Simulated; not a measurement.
# BO+ (triplet): from Hartree-Fock to the top rungs, cc-pVDZ, part 2 of 2

Gaussian basis; cc-pVDZ, core rule «outside noble gas», up to 2 orbitals frozen.

## (13) CASSCF and NEVPT2, 8 electrons in 8 orbitals

The input, in.yaml:

```yaml
crystal:
  periodic: [false, false, false]
  atoms:
    - {symbol: B, position_ang: [0.000000, 0.000000, 0.000000]}
    - {symbol: O, position_ang: [0.000000, 0.000000, 1.185000]}
basis:
  gaussian: {orbitals: cc-pVDZ}
total_charge: 1
magnetization: {spin_polarized: false, initial_magnetization: 2}
correlation: {method: sc_nevpt2, electrons: outside_noble_gas, active_space: {window: {electrons: 8, orbitals: 8}, shells: [{species: B, l: s, shell: 2}, {species: B, l: p, shell: 2}, {species: O, l: s, shell: 2}, {species: O, l: p, shell: 2}]}}
```

The run is started by

```console
$ dft run in.yaml --threads 1 --pin off --events-out ev --progress --plain --max-ram 2816MiB --backend cpu
```

The program printed, cut to the lines that bear on the results:

```text
Functional definition: HF
  name "HF"
  cite "Fock, Z. Phys. 61, 126 (1930) doi:10.1007/BF01340294"
  parent pbe
[...]
459 factors; integrals over basis functions are off by at most 1.4e-7 eV
[...]
a density is far from that of the atoms, so the factors are made again for it
479 factors; integrals over basis functions are off by at most 1.3e-7 eV
[...]
mean field -2696.21611400 eV, -99.0841146286 hartree, gradient 2.4e-6 eV, S^2 2.000000; 3 other end points of the search recorded, 0 dependent functions left out
reference -2696.21611400 eV, -99.0841146286 hartree; 7, 5 occupied and 21, 23 virtual orbitals, 479 factors
state -2698.36149134 eV, -99.1629557917 hartree
state -2698.36149134 eV, -99.1629557917 hartree; corrected -2700.85066872 eV, -99.2544313731 hartree
Total energy: -2700.85066872 eV, -99.2544313731 hartree
Checks for a lower state left out: starts, orbital_swaps
```

Wall time 2.2 s (1 thread of AMD EPYC 7R13, shared host).

From the report: 1,216 determinants; active occupations 1.99, 1.98, 1.97, 1.00, 0.99, 0.03, 0.02, 0.02.

## (14) Full CI

The input, in.yaml:

```yaml
crystal:
  periodic: [false, false, false]
  atoms:
    - {symbol: B, position_ang: [0.000000, 0.000000, 0.000000]}
    - {symbol: O, position_ang: [0.000000, 0.000000, 1.185000]}
basis:
  gaussian: {orbitals: cc-pVDZ}
total_charge: 1
magnetization: {spin_polarized: false, initial_magnetization: 2}
correlation: {method: fci, electrons: outside_noble_gas}
```

The run is started by

```console
$ dft run in.yaml --threads 2 --pin off --events-out ev --progress --plain --max-ram 16896MiB --backend cuda --devices 0, --max-vram 18GiB
```

The program printed, cut to the lines that bear on the results:

```text
Functional definition: HF
  name "HF"
  cite "Fock, Z. Phys. 61, 126 (1930) doi:10.1007/BF01340294"
  parent pbe
[...]
459 factors; integrals over basis functions are off by at most 1.4e-7 eV
[...]
a density is far from that of the atoms, so the factors are made again for it
479 factors; integrals over basis functions are off by at most 1.3e-7 eV
[...]
mean field -2696.21611400 eV, -99.0841146286 hartree, gradient 2.4e-6 eV, S^2 2.000000; 3 other end points of the search recorded, 0 dependent functions left out
[...]
2 core orbitals not correlated: weight in the atoms' cores, before any rotation towards them, 1.000 or more for the frozen orbitals, at most 0.000 for the correlated occupied ones
reference -2696.21611400 eV, -99.0841146286 hartree; 5, 3 occupied and 21, 23 virtual orbitals, 479 factors
state -2701.38070515 eV, -99.2739098527 hartree
Total energy: -2701.38070515 eV, -99.2739098527 hartree
```

Run time: 16 s. Hardware: 1 × H100 (card shared with other runs) with 2 threads of AMD EPYC 7R13, shared host; peak host memory 0.79 GiB.

From the report: 55,874,896 determinants, symmetry B2.

## (15) How many determinants matter

Natural occupations of the FCI state about the gap (report; correlated orbitals 1 to 10): 1.980, 1.966, 1.949, 0.994, 0.990, 0.041, 0.020, 0.018, 0.009, 0.005. The count of effectively unpaired electrons, Σ n²(2 − n)², is 2.03; a single determinant of this spin has 2.

## (16) The ladder

The yardstick is full CI for this spin, exact in this basis with these frozen cores. Rows without a time come out of other runs: HF, MP2 and CCSD of CCSD(T), CCSDT of CCSDT(Q), CASSCF and MRCISD of the multireference runs.

Differences are taken before rounding.

```
          method  energy from the lowest RHF (meV)  from FCI (meV)         time
             RHF                               0.0         +5164.6             
             UHF                             -85.8         +5078.8             
            RMP2                           -4580.1          +584.6             
            UMP2                           -4573.1          +591.5             
            CISD                           -4863.6          +301.0       0.73 s
           RCCSD                           -5020.6          +144.0             
           UCCSD                           -5022.0          +142.7             
        RCCSD(T)                           -5138.6           +26.1        0.7 s
        UCCSD(T)                           -5139.1           +25.5       0.85 s
         BCCD(T)                           -5136.8           +27.8       0.82 s
          RCCSDT                           -5157.2            +7.4             
          UCCSDT                           -5157.8            +6.8             
          CISDTQ                           -5157.6            +7.0  8.5 s (GPU)
       RCCSDT(Q)                           -5164.2            +0.4        4.2 s
       UCCSDT(Q)                           -5166.3            -1.7        3.8 s
         RCCSDTQ                           -5164.7            -0.1   27 s (GPU)
         UCCSDTQ                           -5165.4            -0.7   24 s (GPU)
  CASSCF valence                           -2145.4         +3019.2             
  NEVPT2 valence                           -4634.6          +530.0        2.2 s
  MRCISD valence                           -5071.8           +92.8             
MRCISD+Q valence                           -5155.1            +9.5        2.7 s
             FCI                           -5164.6               0   16 s (GPU)
```

Some runs used a GPU and others CPU threads alone; cost is compared among the CPU runs only.

Among the levels timed on like hardware, those that no quicker one beats, quickest first: RCCSD(T) (0.7 s, +26.1 meV); UCCSD(T) (0.85 s, +25.5 meV); MRCISD+Q valence (2.7 s, +9.5 meV); UCCSDT(Q) (3.8 s, -1.7 meV); RCCSDT(Q) (4.2 s, +0.4 meV).

## (17) Results

The summary covers parts 1 to 2.

```
                         quantity                                                                                                          value
         FCI below the RHF energy                                                                                                     -5.1646 eV
                    RMP2 from FCI                                                                                                     +584.6 meV
                    UMP2 from FCI                                                                                                     +591.5 meV
                   RCCSD from FCI                                                                                                     +144.0 meV
                RCCSD(T) from FCI                                                                                                      +26.1 meV
                UCCSD(T) from FCI                                                                                                      +25.5 meV
               RCCSDT(Q) from FCI                                                                                                       +0.4 meV
               UCCSDT(Q) from FCI                                                                                                       -1.7 meV
          NEVPT2 valence from FCI                                                                                                     +530.0 meV
        MRCISD+Q valence from FCI                                                                                                       +9.5 meV
levels within 1 kcal/mol (43 meV)  RCCSD(T), UCCSD(T), BCCD(T), RCCSDT, UCCSDT, CISDTQ, RCCSDT(Q), UCCSDT(Q), RCCSDTQ, UCCSDTQ, MRCISD+Q valence
                    T1 diagnostic                                                                                                          0.021
   effectively unpaired electrons                                                                                                           2.03
```

What this shows: RCCSD(T) lands +26.1 meV from the yardstick (0.5 % of the correlation energy). One determinant dominates. Of the multireference levels listed MRCISD+Q valence comes nearest in total energy (+9.5 meV), which doesn't show that its space is the better one. These misses are within one basis, not against nature; the frozen cores of restricted and unrestricted runs differ, which can shift their rows.

RCCSDT(Q) reaches 0.4 meV from the reference in 4.2 s; the quickest level in the cost chart, RCCSD(T), takes 0.7 s and misses by 26.1 meV.
